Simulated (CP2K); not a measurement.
**PBE/aug-cc-pVDZ run of C2H2F2 (vinylidene fluoride)**

What is the vertical ionisation energy of C2H2F2 (vinylidene fluoride) at PBE/aug-cc-pVDZ? 

The calculation is run with CP2K 2026.2.

**Experimental background.**

NIST CCCBDB quotes, for the gas: dipole moment 1.38 D.

How close the calculation comes is told below.

### 1 The system as given

C2H2F2 has 6 atoms, charge 0, and is taken as a singlet. SMILES: `C=C(F)F`. The coordinates come from a PBE0-D4/def2-TZVP relaxation.

Bond lengths: C1–C2 1.315 Å, C2–F3 1.313 Å, C2–F4 1.313 Å, C1–H5 1.079 Å, C1–H6 1.079 Å. Angles: C1–C2–F3 125.2°, C1–C2–F4 125.2°, F3–C2–F4 109.6°, C2–C1–H5 119.7°, C2–C1–H6 119.7°, H5–C1–H6 120.6°.

### 2 The energy at PBE/aug-cc-pVDZ

calc.inp

```
&GLOBAL
 PROJECT_NAME calc
 RUN_TYPE ENERGY
 PRINT_LEVEL MEDIUM
&END

&FORCE_EVAL
 METHOD QUICKSTEP
 &DFT
  BASIS_SET_FILE_NAME ./aug_cc_pvdz.basis
  POTENTIAL_FILE_NAME POTENTIAL
  &QS
   METHOD GAPW
   EPS_DEFAULT 1.0E-10
  &END
  &MGRID
   CUTOFF 280
   REL_CUTOFF 50
   NGRIDS 4
  &END
  # isolated system
  &POISSON
   PERIODIC NONE
   POISSON_SOLVER MULTIPOLE
  &END
  &SCF
   SCF_GUESS ATOMIC
   EPS_SCF 1.0E-06
   MAX_SCF 50
   &OT
    MINIMIZER DIIS
    PRECONDITIONER FULL_ALL
   &END
   &OUTER_SCF
    EPS_SCF 1.0E-06
    MAX_SCF 8
   &END
  &END
  # functional
  &XC
   &XC_FUNCTIONAL
    &GGA_X_PBE
    &END
    &GGA_C_PBE
    &END
   &END
  &END
  # extra output
  &PRINT
   &MOMENTS
    PERIODIC F
    REFERENCE COM
    MAX_MOMENT 1
   &END
   &MO_CUBES
    NLUMO 1
    NHOMO -1
    WRITE_CUBE F
   &END
   &LOWDIN ON
   &END
   &HIRSHFELD OFF
   &END
  &END
 &END
 &SUBSYS
  &CELL
   ABC 10.3 11.3 11.7
   PERIODIC NONE
  &END
  &COORD
   C      4.977300     6.189650     5.246000
   C      5.198200     5.324050     6.210500
   F      4.638300     5.355050     7.398000
   F      6.012400     4.296550     6.133400
   H      5.487400     6.079250     4.302000
   H      4.287600     7.003450     5.406200
  &END
  &KIND C
   BASIS_SET aug-cc-pVDZ
   POTENTIAL ALL
   LEBEDEV_GRID 194
   RADIAL_GRID 100
  &END
  &KIND F
   BASIS_SET aug-cc-pVDZ
   POTENTIAL ALL
   LEBEDEV_GRID 194
   RADIAL_GRID 100
  &END
  &KIND H
   BASIS_SET aug-cc-pVDZ
   POTENTIAL ALL
   LEBEDEV_GRID 194
   RADIAL_GRID 100
  &END
 &END
&END
```

Launch:

```console
OMP_NUM_THREADS=1 cp2k.psmp -i calc.inp -o calc.out
```

The program printed:

```text
CP2K| version string:                                       CP2K version 2026.2
[...]
 GLOBAL| Method name                                                        CP2K
[...]
 GLOBAL| Run type                                                         ENERGY
[...]
 DFT| Spin restricted Kohn-Sham (RKS) calculation                            RKS
 DFT| Multiplicity                                                             1
[...]
 DFT| Charge                                                                   0
[...]
 FUNCTIONAL| GGA_X_PBE:
[...]
 FUNCTIONAL| GGA_C_PBE:
[...]
 QS| Method:                                                                GAPW
[...]
 QS| Density cutoff [a.u.]:                                                140.0
[...]
 QS| Relative density cutoff [a.u.]:                                        25.0
[...]
                             - Atoms:                                          6
[...]
                             - Spherical basis functions:                    110
[...]
 Number of electrons:                                                         32
[...]
     1 OT DIIS     0.15E+00    1.4     0.51394260      -248.9855111340 -2.49E+02
[...]
     4 OT DIIS     0.15E+00    1.4     0.00000074      -276.8167859643 -1.80E-08
  *** SCF run converged in     4 steps ***
[...]
  Overlap energy of the core charge distribution:               0.00000931008690
  Self energy of the core charge distribution:               -270.17322052543756
  Core Hamiltonian energy:                                    -23.11830346673218
  Hartree energy:                                              64.31139035043174
  Exchange-correlation energy:                                -11.28755791059578
[...]
                     Mulliken Population Analysis
 #  Atom  Element  Kind  Atomic population                           Net charge
       1     C        1          5.512777                              0.487223
       2     C        1          4.903435                              1.096565
       3     F        2          9.364077                             -0.364077
       4     F        2          9.363992                             -0.363992
       5     H        3          1.427944                             -0.427944
       6     H        3          1.427774                             -0.427774
 # Total charge                             32.000000                 -0.000000
[...]
  Dipole moment [Debye]
    X= -0.1822530E+00 Y=  0.7125314E+00 Z= -0.7945225E+00  Total=      1.0826741
[...]
 WARNING : did not converge in ot_eigensolver
 number of iterations          299  exceeded maximum
 current gradient / target gradient   2.3396990292407722E-005  /    1.0000000000000001E-005
[...]
 HOMO - LUMO gap [eV] :    5.790263
 ENERGY| Total FORCE_EVAL ( QS ) energy [hartree]           -276.816785964327437
[...]
```

Run time: 79 s. Hardware: 1 thread of Arm Neoverse V1, shared host; peak memory 0.72 GiB.

### 3 The doublet cation, same level

calc.inp

```
&GLOBAL
  PROJECT calc
  RUN_TYPE ENERGY
  PRINT_LEVEL MEDIUM
&END GLOBAL
&FORCE_EVAL
  METHOD Quickstep
  &DFT
    BASIS_SET_FILE_NAME ./aug_cc_pvdz.basis
    POTENTIAL_FILE_NAME POTENTIAL
    CHARGE 1
    MULTIPLICITY 2
    UNRESTRICTED_KOHN_SHAM T
    &QS
      METHOD GAPW
      EPS_DEFAULT 1.0E-10
    &END QS
    &MGRID
      CUTOFF 280
      REL_CUTOFF 50
      NGRIDS 4
    &END MGRID
    &POISSON
      PERIODIC NONE
      POISSON_SOLVER MULTIPOLE
    &END POISSON
    &SCF
      SCF_GUESS ATOMIC
      EPS_SCF 1.0E-06
      MAX_SCF 50
      &OT
        MINIMIZER DIIS
        PRECONDITIONER FULL_ALL
      &END OT
      &OUTER_SCF
        EPS_SCF 1.0E-06
        MAX_SCF 8
      &END OUTER_SCF
    &END SCF
    &XC
      &XC_FUNCTIONAL
        &GGA_X_PBE
        &END GGA_X_PBE
        &GGA_C_PBE
        &END GGA_C_PBE
      &END XC_FUNCTIONAL
    &END XC
    &PRINT
      &MOMENTS
        PERIODIC F
        REFERENCE COM
        MAX_MOMENT 1
      &END MOMENTS
      &MO_CUBES
        NLUMO 3
        NHOMO -1
        WRITE_CUBE F
      &END MO_CUBES
      &LOWDIN ON
      &END LOWDIN
      &HIRSHFELD OFF
      &END HIRSHFELD
    &END PRINT
  &END DFT
  &SUBSYS
    &CELL
      ABC 10.3 11.3 11.7
      PERIODIC NONE
    &END CELL
    &COORD
      UNIT bohr
      C     -0.2190193     0.8900610    -1.0287669
      C      0.1984212    -0.7456859     0.7938739
      F     -0.8596364    -0.6871044     3.0379237
      F      1.7370363    -2.6873795     0.6481761
      H      0.7449300     0.6814352    -2.8126684
      H     -1.5223634     2.4279201    -0.7260328
    &END COORD
    &TOPOLOGY
      &CENTER_COORDINATES
      &END CENTER_COORDINATES
    &END TOPOLOGY
    &KIND C
      BASIS_SET aug-cc-pVDZ
      POTENTIAL ALL
      LEBEDEV_GRID 194
      RADIAL_GRID 100
    &END KIND
    &KIND F
      BASIS_SET aug-cc-pVDZ
      POTENTIAL ALL
      LEBEDEV_GRID 194
      RADIAL_GRID 100
    &END KIND
    &KIND H
      BASIS_SET aug-cc-pVDZ
      POTENTIAL ALL
      LEBEDEV_GRID 194
      RADIAL_GRID 100
    &END KIND
  &END SUBSYS
&END FORCE_EVAL
```

Launch:

```console
OMP_NUM_THREADS=1 cp2k.psmp -i calc.inp -o calc.out
```

The program printed, shortened:

```text
CP2K| version string:                                       CP2K version 2026.2
[...]
 GLOBAL| Method name                                                        CP2K
[...]
 GLOBAL| Run type                                                         ENERGY
[...]
 DFT| Spin unrestricted (spin-polarized) Kohn-Sham calculation               UKS
 DFT| Multiplicity                                                             2
[...]
 DFT| Charge                                                                   1
[...]
 FUNCTIONAL| GGA_X_PBE:
[...]
 FUNCTIONAL| GGA_C_PBE:
[...]
 QS| Method:                                                                GAPW
[...]
 QS| Density cutoff [a.u.]:                                                140.0
[...]
 QS| Relative density cutoff [a.u.]:                                        25.0
[...]
                             - Atoms:                                          6
[...]
                             - Spherical basis functions:                    110
[...]
 Number of electrons:                                                         16
[...]
     1 OT DIIS     0.15E+00    2.5     0.32272701      -245.0181545584 -2.45E+02
[...]
    12 OT DIIS     0.15E+00    2.7     0.00000057      -276.4378322148 -2.31E-09
  *** SCF run converged in    12 steps ***
[...]
  Overlap energy of the core charge distribution:               0.00000931009205
  Self energy of the core charge distribution:               -270.17322052543756
  Core Hamiltonian energy:                                    -23.61732919061933
  Hartree energy:                                              64.96118430706811
  Exchange-correlation energy:                                -10.97399090821463
[...]
                     Mulliken Population Analysis
 #  Atom  Element  Kind  Atomic population (alpha,beta) Net charge  Spin moment
       1     C        1         3.036535     2.353704     0.609762     0.682831
       2     C        1         2.443635     2.234574     1.321791     0.209060
       3     F        2         4.655423     4.556441    -0.211864     0.098981
       4     F        2         4.655443     4.556487    -0.211929     0.098956
       5     H        3         0.604526     0.649438    -0.253964    -0.044912
[...]
  Dipole moment [Debye]
    X= -0.7253005E+00 Y=  0.2840748E+01 Z= -0.3165720E+01  Total=      4.3148230
[...]
 HOMO - LUMO gap [eV] :    3.272622
 ENERGY| Total FORCE_EVAL ( QS ) energy [hartree]           -276.437832214788330
[...]
```

Wall time 2.8 min (1 thread of Arm Neoverse V1, shared host); peak memory 0.89 GiB.

### 4 Summary of results

At PBE/aug-cc-pVDZ:

| quantity | value |
| --- | --- |
| singlet C2H2F2: total energy | -276.81679 Eh |
| singlet C2H2F2: dipole moment | 1.08 D |
| singlet C2H2F2: HOMO energy | -6.47 eV |
| singlet C2H2F2: LUMO energy | -0.68 eV |
| singlet C2H2F2: HOMO–LUMO gap | 5.79 eV |
| doublet cation: total energy | -276.43783 Eh |
| doublet cation: HOMO energy (highest over α and β) | -15.64 eV |
| doublet cation: LUMO energy (lowest over α and β) | -14.14 eV |
| doublet cation: ⟨S²⟩ | 0.752 |
| vertical ionisation energy (to the doublet cation) | 10.312 eV |

What this shows: Removing an electron at fixed nuclei costs 10.31 eV (995 kJ/mol). The negative HOMO energy of the first species, 6.47 eV, lies 3.84 eV below that difference. At PBE/aug-cc-pVDZ: The measured dipole moment is 1.38 D (NIST CCCBDB); the computed value is 0.30 D (22 %) too low.
